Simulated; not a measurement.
# Al₂H (doublet): the correlation ladder at scale of all distances = 1.119, 6-31G, part 2 of 2

Gaussian basis; 6-31G, core rule «outside noble gas», up to 10 orbitals frozen.

**12. CASSCF and MRCISD+Q, 3 electrons in 3 orbitals**

File in.yaml:

```yaml
crystal:
  periodic: [false, false, false]
  atoms:
    - {symbol: Al, position_ang: [0.000000, 0.000000, 0.394525]}
    - {symbol: Al, position_ang: [0.000000, 0.000000, -2.600969]}
    - {symbol: H, position_ang: [0.000000, 0.000000, 2.206443]}
basis:
  gaussian: {orbitals: 6-31G}
magnetization: {spin_polarized: false, initial_magnetization: 1}
correlation: {method: fic_mrcisd_q, electrons: outside_noble_gas, active_space: {window: {electrons: 3, orbitals: 3}}}
```

Started as:

```console
$ dft run in.yaml --threads 1 --pin off --events-out ev --progress --plain --max-ram 2393MiB
```

Log:

```text
Functional definition: HF
  name "HF"
  cite "Fock, Z. Phys. 61, 126 (1930) doi:10.1007/BF01340294"
  parent pbe
  exchange = exact_x
  correlation = 0
308 factors; integrals over basis functions are off by at most 1.4e-4 eV
mean field evaluation 1: about -13177.5356 eV, gradient 7.0e0 eV
mean field evaluation 2: about -13177.5371 eV, gradient 7.0e0 eV
mean field evaluation 4: about -13178.0912 eV, gradient 7.3e-1 eV
mean field evaluation 8: about -13178.1003 eV, gradient 9.2e-3 eV
mean field evaluation 16: about -13178.1003 eV, gradient 3.0e-2 eV
mean field evaluation 32: about -13178.0891 eV, gradient 6.3e-1 eV
mean field -13178.10031676 eV, -484.2862542036 hartree, gradient 8.6e-7 eV, S^2 0.750000; 4 other end points of the search recorded, 0 dependent functions left out
reference -13178.10031676 eV, -484.2862542036 hartree; 14, 13 occupied and 14, 15 virtual orbitals, 308 factors
state -13178.58578224 eV, -484.3040947310 hartree
contracted CI cycle   1: correlation 0.00000000 eV, 0.0000000000 hartree, residual 5.99e0 eV
contracted CI cycle   2: correlation -1.66483985 eV, -0.0611817360 hartree, residual 1.59e0 eV
contracted CI cycle   3: correlation -1.76816652 eV, -0.0649789209 hartree, residual 7.74e-1 eV
contracted CI cycle   4: correlation -1.79011507 eV, -0.0657855154 hartree, residual 3.64e-1 eV
contracted CI cycle   5: correlation -1.79550199 eV, -0.0659834809 hartree, residual 1.82e-1 eV
contracted CI cycle   6: correlation -1.79669123 eV, -0.0660271848 hartree, residual 8.13e-2 eV
contracted CI cycle   7: correlation -1.79696944 eV, -0.0660374088 hartree, residual 4.35e-2 eV
contracted CI cycle   8: correlation -1.79703954 eV, -0.0660399852 hartree, residual 2.00e-2 eV
contracted CI cycle   9: correlation -1.79705619 eV, -0.0660405967 hartree, residual 9.30e-3 eV
contracted CI cycle  10: correlation -1.79705929 eV, -0.0660407107 hartree, residual 4.50e-3 eV
contracted CI cycle  11: correlation -1.79705988 eV, -0.0660407324 hartree, residual 2.22e-3 eV
contracted CI cycle  12: correlation -1.79706001 eV, -0.0660407374 hartree, residual 8.67e-4 eV
state -13178.58578224 eV, -484.3040947310 hartree; corrected -13180.59054225 eV, -484.3777683027 hartree
state -13178.36106130 eV, -484.2958363887 hartree
contracted CI cycle   1: correlation 0.00000000 eV, 0.0000000000 hartree, residual 6.85e0 eV
contracted CI cycle   2: correlation -1.80825303 eV, -0.0664520731 hartree, residual 1.61e0 eV
contracted CI cycle   3: correlation -1.93640308 eV, -0.0711615005 hartree, residual 6.56e-1 eV
contracted CI cycle   4: correlation -1.95884248 eV, -0.0719861332 hartree, residual 3.52e-1 eV
contracted CI cycle   5: correlation -1.96524640 eV, -0.0722214731 hartree, residual 1.70e-1 eV
contracted CI cycle   6: correlation -1.96673040 eV, -0.0722760090 hartree, residual 8.76e-2 eV
contracted CI cycle   7: correlation -1.96707469 eV, -0.0722886617 hartree, residual 3.93e-2 eV
contracted CI cycle   8: correlation -1.96714179 eV, -0.0722911273 hartree, residual 1.73e-2 eV
contracted CI cycle   9: correlation -1.96715396 eV, -0.0722915747 hartree, residual 7.40e-3 eV
contracted CI cycle  10: correlation -1.96715602 eV, -0.0722916503 hartree, residual 2.71e-3 eV
contracted CI cycle  11: correlation -1.96715632 eV, -0.0722916613 hartree, residual 9.92e-4 eV
contracted CI cycle  12: correlation -1.96715636 eV, -0.0722916627 hartree, residual 3.75e-4 eV
state -13178.36106130 eV, -484.2958363887 hartree; corrected -13180.56756487 eV, -484.3769238993 hartree
state -13178.58578224 eV, -484.3040947310 hartree; corrected -13180.59054225 eV, -484.3777683027 hartree
Total energy: -13180.59054225 eV, -484.3777683027 hartree
```

Run time: 2.4 s. Hardware: 1 thread of Intel Xeon Platinum 8488C, shared host.

From the report: 5 determinants; active occupations 1.96, 1.00, 0.04.

**13. CASSCF and NEVPT2, 3 electrons in 3 orbitals**

in.yaml: that of step 12 with these lines changed.

```diff
@@ -9,2 +9,2 @@
 magnetization: {spin_polarized: false, initial_magnetization: 1}
-correlation: {method: fic_mrcisd_q, electrons: outside_noble_gas, active_space: {window: {electrons: 3, orbitals: 3}}}
+correlation: {method: sc_nevpt2, electrons: outside_noble_gas, active_space: {window: {electrons: 3, orbitals: 3}}}
```

The command is unchanged.

Log (excerpt; [...] marks lines left out):

```text
Functional definition: HF
  name "HF"
  cite "Fock, Z. Phys. 61, 126 (1930) doi:10.1007/BF01340294"
  parent pbe
[...]
308 factors; integrals over basis functions are off by at most 1.4e-4 eV
[...]
mean field -13178.10031676 eV, -484.2862542036 hartree, gradient 8.6e-7 eV, S^2 0.750000; 4 other end points of the search recorded, 0 dependent functions left out
reference -13178.10031676 eV, -484.2862542036 hartree; 14, 13 occupied and 14, 15 virtual orbitals, 308 factors
state -13178.58578224 eV, -484.3040947310 hartree
state -13178.58578224 eV, -484.3040947310 hartree; corrected -13179.72339534 eV, -484.3459012414 hartree
state -13178.36106130 eV, -484.2958363887 hartree
state -13178.36106130 eV, -484.2958363887 hartree; corrected -13179.59778116 eV, -484.3412850056 hartree
state -13178.58578224 eV, -484.3040947310 hartree; corrected -13179.72339534 eV, -484.3459012414 hartree
Total energy: -13179.72339534 eV, -484.3459012414 hartree
```

Wall time 0.78 s (1 thread of Intel Xeon Platinum 8488C, shared host).

From the report: 5 determinants; active occupations 1.96, 1.00, 0.04.

**14. CASSCF and MRCISD+Q, 7 electrons in 9 orbitals**

in.yaml: that of step 13 with these lines changed.

```diff
@@ -9,2 +9,2 @@
 magnetization: {spin_polarized: false, initial_magnetization: 1}
-correlation: {method: sc_nevpt2, electrons: outside_noble_gas, active_space: {window: {electrons: 3, orbitals: 3}}}
+correlation: {method: fic_mrcisd_q, electrons: outside_noble_gas, active_space: {window: {electrons: 7, orbitals: 9}, shells: [{species: Al, l: s, shell: 3}, {species: Al, l: p, shell: 3}, {species: H, l: s, shell: 1}]}}
```

Launched as before.

Log (excerpt; [...] marks lines left out):

```text
Functional definition: HF
  name "HF"
  cite "Fock, Z. Phys. 61, 126 (1930) doi:10.1007/BF01340294"
  parent pbe
[...]
542 factors; integrals over basis functions are off by at most 9.7e-8 eV
[...]
mean field -13178.10034479 eV, -484.2862552339 hartree, gradient 1.6e-6 eV, S^2 0.750000; 4 other end points of the search recorded, 0 dependent functions left out
reference -13178.10034479 eV, -484.2862552339 hartree; 14, 13 occupied and 14, 15 virtual orbitals, 542 factors
state -13180.03695599 eV, -484.3574243826 hartree
contracted CI cycle   1: correlation 0.00000000 eV, 0.0000000000 hartree, residual 3.67e0 eV
contracted CI cycle   2: correlation -0.46626190 eV, -0.0171348089 hartree, residual 9.93e-1 eV
contracted CI cycle   3: correlation -0.49347702 eV, -0.0181349462 hartree, residual 2.73e-1 eV
contracted CI cycle   4: correlation -0.49512641 eV, -0.0181955600 hartree, residual 7.81e-2 eV
contracted CI cycle   5: correlation -0.49526690 eV, -0.0182007230 hartree, residual 1.92e-2 eV
contracted CI cycle   6: correlation -0.49527626 eV, -0.0182010670 hartree, residual 5.35e-3 eV
contracted CI cycle   7: correlation -0.49527692 eV, -0.0182010912 hartree, residual 1.51e-3 eV
contracted CI cycle   8: correlation -0.49527697 eV, -0.0182010930 hartree, residual 4.12e-4 eV
state -13180.03695599 eV, -484.3574243826 hartree; corrected -13180.54305711 eV, -484.3760232557 hartree
Total energy: -13180.54305711 eV, -484.3760232557 hartree
Checks for a lower state left out: starts, orbital_swaps
```

It took 6 s on 1 thread of Intel Xeon Platinum 8488C, shared host; peak memory 0.33 GiB.

From the report: 2,652 determinants; active occupations 1.95, 1.94, 1.88, 0.97, 0.09, 0.06, 0.05, 0.03, 0.03.

**15. CASSCF and NEVPT2, 7 electrons in 9 orbitals**

File in.yaml:

```yaml
crystal:
  periodic: [false, false, false]
  atoms:
    - {symbol: Al, position_ang: [0.000000, 0.000000, 0.394525]}
    - {symbol: Al, position_ang: [0.000000, 0.000000, -2.600969]}
    - {symbol: H, position_ang: [0.000000, 0.000000, 2.206443]}
basis:
  gaussian: {orbitals: 6-31G}
magnetization: {spin_polarized: false, initial_magnetization: 1}
correlation: {method: sc_nevpt2, electrons: outside_noble_gas, active_space: {window: {electrons: 7, orbitals: 9}, shells: [{species: Al, l: s, shell: 3}, {species: Al, l: p, shell: 3}, {species: H, l: s, shell: 1}]}}
```

The command is unchanged.

Log:

```text
Functional definition: HF
  name "HF"
  cite "Fock, Z. Phys. 61, 126 (1930) doi:10.1007/BF01340294"
  parent pbe
  exchange = exact_x
  correlation = 0
542 factors; integrals over basis functions are off by at most 9.7e-8 eV
mean field evaluation 1: about -13177.5355 eV, gradient 7.0e0 eV
mean field evaluation 2: about -13177.5371 eV, gradient 7.0e0 eV
mean field evaluation 4: about -13178.0912 eV, gradient 7.3e-1 eV
mean field evaluation 8: about -13178.1003 eV, gradient 9.5e-3 eV
mean field evaluation 16: about -13178.1003 eV, gradient 3.0e-2 eV
mean field evaluation 32: about -13178.0892 eV, gradient 6.3e-1 eV
mean field -13178.10034479 eV, -484.2862552339 hartree, gradient 1.6e-6 eV, S^2 0.750000; 4 other end points of the search recorded, 0 dependent functions left out
reference -13178.10034479 eV, -484.2862552339 hartree; 14, 13 occupied and 14, 15 virtual orbitals, 542 factors
state -13180.03695599 eV, -484.3574243826 hartree
state -13180.03695599 eV, -484.3574243826 hartree; corrected -13180.38230848 eV, -484.3701158526 hartree
Total energy: -13180.38230848 eV, -484.3701158526 hartree
Checks for a lower state left out: starts, orbital_swaps
```

Wall time 5.5 s (1 thread of Intel Xeon Platinum 8488C, shared host).

From the report: 2,652 determinants; active occupations 1.95, 1.94, 1.88, 0.97, 0.09, 0.06, 0.05, 0.03, 0.03.

**16. Full CI**

File in.yaml:

```yaml
crystal:
  periodic: [false, false, false]
  atoms:
    - {symbol: Al, position_ang: [0.000000, 0.000000, 0.394525]}
    - {symbol: Al, position_ang: [0.000000, 0.000000, -2.600969]}
    - {symbol: H, position_ang: [0.000000, 0.000000, 2.206443]}
basis:
  gaussian: {orbitals: 6-31G}
magnetization: {spin_polarized: false, initial_magnetization: 1}
correlation: {method: fci, electrons: outside_noble_gas}
```

Launched as before.

Log (excerpt; [...] marks lines left out):

```text
Functional definition: HF
  name "HF"
  cite "Fock, Z. Phys. 61, 126 (1930) doi:10.1007/BF01340294"
  parent pbe
[...]
542 factors; integrals over basis functions are off by at most 9.7e-8 eV
[...]
mean field -13178.10034479 eV, -484.2862552339 hartree, gradient 1.6e-6 eV, S^2 0.750000; 4 other end points of the search recorded, 0 dependent functions left out
[...]
10 core orbitals not correlated: weight in the atoms' cores, before any rotation towards them, 1.000 or more for the frozen orbitals, at most 0.000 for the correlated occupied ones
reference -13178.10034479 eV, -484.2862552339 hartree; 4, 3 occupied and 14, 15 virtual orbitals, 542 factors
state -13180.54652083 eV, -484.3761505450 hartree
Total energy: -13180.54652083 eV, -484.3761505450 hartree
```

Run time: 11 s. Hardware: 1 thread of Intel Xeon Platinum 8488C, shared host.

From the report: 624,320 determinants, symmetry B1.

**17. How many determinants matter**

Natural occupations of the FCI state about the gap (report; correlated orbitals 1 to 10): 1.948, 1.929, 1.865, 0.968, 0.089, 0.063, 0.050, 0.030, 0.028, 0.007. The count of effectively unpaired electrons, Σ n²(2 − n)², is 1.15; a single determinant of this spin has 1.

**18. All levels against the top one**

The yardstick is full CI for this spin, exact in this basis with these frozen cores. Rows without a time come out of other runs: HF, MP2 and CCSD of CCSD(T), CCSDT of CCSDT(Q), CASSCF and MRCISD of the multireference runs. The times of RCCSD(T), UCCSD(T) include forces.

| method | energy from the lowest RHF (meV) | from FCI (meV) | time |
| --- | --- | --- | --- |
| RHF | 0.0 | +2446.2 |  |
| UHF | -10.9 | +2435.3 |  |
| RMP2 | -1529.6 | +916.6 |  |
| UMP2 | -1530.6 | +915.6 |  |
| CISD | -2198.7 | +247.5 | 0.63 s |
| RCCSD | -2347.4 | +98.8 |  |
| UCCSD | -2347.6 | +98.6 |  |
| RCCSD(T) | -2408.5 | +37.7 | 1.6 s |
| UCCSD(T) | -2408.6 | +37.6 | 1.9 s |
| BCCD(T) | -2407.1 | +39.1 | 1.1 s |
| RCCSDT | -2440.7 | +5.5 |  |
| UCCSDT | -2440.7 | +5.5 |  |
| CISDTQ | -2436.9 | +9.3 | 4.2 s |
| RCCSDT(Q) | -2444.6 | +1.6 | 3.6 s |
| UCCSDT(Q) | -2444.7 | +1.5 | 3.8 s |
| RCCSDTQ | -2445.9 | +0.3 | 26 s |
| UCCSDTQ | -2446.0 | +0.2 | 27 s |
| CASSCF pair | -485.5 | +1960.7 |  |
| NEVPT2 pair | -1623.1 | +823.1 | 0.78 s |
| MRCISD pair | -2282.5 | +163.7 |  |
| MRCISD+Q pair | -2490.2 | -44.0 | 2.4 s |
| CASSCF valence | -1936.6 | +509.6 |  |
| NEVPT2 valence | -2282.0 | +164.2 | 5.5 s |
| MRCISD valence | -2431.9 | +14.3 |  |
| MRCISD+Q valence | -2442.7 | +3.5 | 6 s |
| FCI | -2446.2 | 0 | 11 s |

Among the levels timed on like hardware and quicker than the yardstick, those that no quicker one beats, quickest first: CISD (0.63 s, +247.5 meV); BCCD(T) (1.1 s, +39.1 meV); RCCSD(T) (1.6 s, +37.7 meV); UCCSD(T) (1.9 s, +37.6 meV); RCCSDT(Q) (3.6 s, +1.6 meV); UCCSDT(Q) (3.8 s, +1.5 meV).

**19. Outcome**

The summary covers parts 1 to 2.

| quantity | value |
| --- | --- |
| FCI below the RHF energy | -2.4462 eV |
| RMP2 from FCI | +916.6 meV |
| UMP2 from FCI | +915.6 meV |
| RCCSD from FCI | +98.8 meV |
| RCCSD(T) from FCI | +37.7 meV |
| UCCSD(T) from FCI | +37.6 meV |
| RCCSDT(Q) from FCI | +1.6 meV |
| UCCSDT(Q) from FCI | +1.5 meV |
| NEVPT2 pair from FCI | +823.1 meV |
| MRCISD+Q pair from FCI | -44.0 meV |
| NEVPT2 valence from FCI | +164.2 meV |
| levels within 1 kcal/mol (43 meV) | RCCSD(T), UCCSD(T), BCCD(T), RCCSDT, UCCSDT, CISDTQ, RCCSDT(Q), UCCSDT(Q), RCCSDTQ, UCCSDTQ, MRCISD valence, MRCISD+Q valence |
| T1 diagnostic | 0.041 |
| effectively unpaired electrons | 1.15 |

In words: RCCSD(T) lands +37.7 meV from the yardstick (1.5 % of the correlation energy). MRCISD+Q pair falls below full CI: the +Q correction isn't variational, and the cores differ from full CI's. The occupations are near whole numbers, but T1 = 0.041 shows that the orbitals relax strongly. Of the multireference levels listed MRCISD+Q valence comes nearest in total energy (+3.5 meV), which doesn't show that its space is the better one. These misses are within one basis, not against nature; the frozen cores of restricted and unrestricted runs differ, which can shift their rows.

UCCSDT(Q) reaches 1.5 meV from the reference in 3.8 s, where FCI took 11 s; the quickest level in the cost chart, CISD, takes 0.63 s and misses by 247.5 meV.
